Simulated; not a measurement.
Problem. CdS (zinc blende, F-43m) is relaxed with r²SCAN in a plane-wave PAW code. What lattice parameters of the conventional cell result?

Solution. a = 5.878 Å.

Problem. Is it a metal or does it have a gap at this level?

Solution. A gap of 1.54 eV, direct.

Measured, for comparison: gap (eV) 2.48 [0 K or low temperature; 4 K; as given in arXiv:1206.3780] against 1.54; a (Å) 5.832 [room temperature; as given in arXiv:1206.3780] against 5.878. The calculation is for a static lattice.

Symmetry was held in the r²SCAN relaxation; phonons on a q-mesh show no instability. Spin–orbit coupling is left out wherever it is not named.

Potentials: the later of the program's two PAW sets.
